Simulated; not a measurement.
# BH2(CH2SiH3) (CH7BSi): reading failed and doubtful runs

2 inputs were typed for BH2(CH2SiH3) (CH7BSi). Each is run as it stands; the log then has to tell whether the result can be used.

Computed with an electronic-structure code, Gaussian basis. Level: the settings change from run to run.

## (1) The molecule

The structure was relaxed beforehand with PBE0-D4 in a triple-zeta def2 set.

10 atoms, charge 0, spin multiplicity 1.

Atoms are counted from 1 here; the program's logs count them from 0.

Bond lengths: B1–H2 1.198 Å, B1–H3 1.198 Å, B1–C4 1.533 Å, C4–Si5 1.896 Å, C4–H6 1.095 Å, C4–H7 1.095 Å, Si5–H8 1.486 Å, Si5–H9 1.486 Å, Si5–H10 1.486 Å. Angles: H2–B1–H3 118.7°, H2–B1–C4 120.6°, H3–B1–C4 120.6°, B1–C4–Si5 106.8°, B1–C4–H6 114.9°, B1–C4–H7 114.9°, Si5–C4–H6 104.2°, Si5–C4–H7 104.2°, H6–C4–H7 110.5°, C4–Si5–H8 110.9°, C4–Si5–H9 110.9°, C4–Si5–H10 108.7°, H8–Si5–H9 108.8°, H8–Si5–H10 108.7°, H9–Si5–H10 108.7°.

## (2) Input 1

Contents of in.yaml:

```yaml
crystal:
  periodic: [false, false, false]
  atoms:
    - {symbol: B, position_ang: [0.535411, 1.479698, -0.688811]}
    - {symbol: H, position_ang: [2.017281, 1.079359, -0.411310]}
    - {symbol: H, position_ang: [0.350057, 2.327560, -0.365023]}
    - {symbol: C, position_ang: [-0.166568, -0.482704, -0.732739]}
    - {symbol: Si, position_ang: [-0.469901, -0.762177, 0.830505]}
    - {symbol: H, position_ang: [-0.887712, -0.005326, -1.334393]}
    - {symbol: H, position_ang: [0.495673, -0.995409, -1.190393]}
    - {symbol: H, position_ang: [0.606676, -0.783012, 1.768501]}
    - {symbol: H, position_ang: [-1.439772, 0.178305, 1.665193]}
    - {symbol: H, position_ang: [-1.202732, -1.894729, 0.928734]}
basis:
  gaussian: {orbitals: aug-cc-pVDZ, fitting: {mean_field: def2-universal-jkfit}}
hamiltonian: {xc: {name: HF}}
correlation: {active_space: {window: {electrons: 40, orbitals: 30}}}
```

Run with:

```bash
$ dft run in.yaml --threads 4 --pin off --events-out ev --progress --plain --max-ram 3916MiB
```

Output:

```text
Functional definition: HF
  name "HF"
  cite "Fock, Z. Phys. 61, 126 (1930) doi:10.1007/BF01340294"
  parent pbe
  exchange = exact_x
  correlation = 0
404 factors; integrals over basis functions are off by at most 4.3e-1 eV
mean field evaluation 1: about -9663.6779 eV, gradient 3.5e1 eV
mean field evaluation 2: about -9666.5167 eV, gradient 1.9e1 eV
mean field evaluation 4: about -9667.6280 eV, gradient 7.8e-1 eV
mean field evaluation 8: about -9667.6342 eV, gradient 1.9e-6 eV
mean field -9667.63418644 eV, -355.2790033940 hartree, gradient 1.9e-6 eV, S^2 0.000000; 0 other end points of the search recorded, 0 dependent functions left out
reference -9667.63418644 eV, -355.2790033940 hartree; 16, 16 occupied and 120, 120 virtual orbitals, 404 factors
Error: 40 electrons in 30 orbitals form no window around the highest filled level of the reference
```

Wall time 0.25 s (4 threads of AMD EPYC 9B14, shared host).

What is wrong: The run stopped with an error. The active space doesn't fit the electrons. Its coordinates are also moved off the relaxed structure (shortest distance 0.93 Å, against 1.09 Å), and have to be restored too. Fix: choose a window whose electrons and orbitals fit the reference.

## (3) Input 2

Contents of in.yaml:

```yaml
crystal:
  periodic: [true, true, true]
  atoms:
    - {symbol: B, position_ang: [0.685314, 1.142118, -0.625457]}
    - {symbol: H, position_ang: [1.827430, 1.154500, -0.487251]}
    - {symbol: H, position_ang: [0.111348, 2.137855, -0.573069]}
    - {symbol: C, position_ang: [-0.036334, -0.130832, -0.781066]}
    - {symbol: Si, position_ang: [-0.450140, -0.708342, 0.895075]}
    - {symbol: H, position_ang: [-0.965657, -0.056262, -1.265653]}
    - {symbol: H, position_ang: [0.531402, -0.914003, -1.191388]}
    - {symbol: H, position_ang: [0.730472, -0.917213, 1.667945]}
    - {symbol: H, position_ang: [-1.278890, 0.236641, 1.569610]}
    - {symbol: H, position_ang: [-1.154945, -1.944462, 0.791273]}
basis:
  gaussian: {orbitals: def2-mTZVPP}
hamiltonian: {xc: {name: B3LYP}, dispersion: d3bj}
scf: {omitted_lower_state_checks: [starts]}
```

Launched as before.

Output:

```text
Error: YAML parse error: error: line 2 column 3: crystal: missing field `lattice` (a structure is typed as `lattice` and `atoms`, a molecule's as `atoms` in Å alone, or read from a run's directory, `checkpoint`)
 --> <input>:2:3
  |
1 | crystal:
2 |   periodic: [true, true, true]
  |   ^ crystal: missing field `lattice` (a structure is typed as `lattice` and `atoms`, a molecule's as `atoms` in Å alone, or read from a run's directory, `checkpoint`)
3 |   atoms:
4 |     - {symbol: B, position_ang: [0.685314, 1.142118, -0.625457]}
  |
```

Run time: 0.05 s. Hardware: 4 threads of AMD EPYC 9B14, shared host.

What is wrong: The program refused the input. The molecule is marked periodic without a cell. Its coordinates are also moved off the relaxed structure (shortest distance 1.05 Å, against 1.09 Å), and have to be restored too. Fix: set periodic to false, or give a lattice.

## (4) Summary

| input | level | ended | cause | time |
| --- | --- | --- | --- | --- |
| 1 | HF/aug-cc-pVDZ | stopped by an error | the active space doesn't fit the electrons | 0.25 s |
| 2 | B3LYP/def2-mTZVPP | refused | the molecule is marked periodic without a cell | 0.05 s |

**Reading.** 1 stopped by an error, 1 refused. A refusal costs next to no computing time.
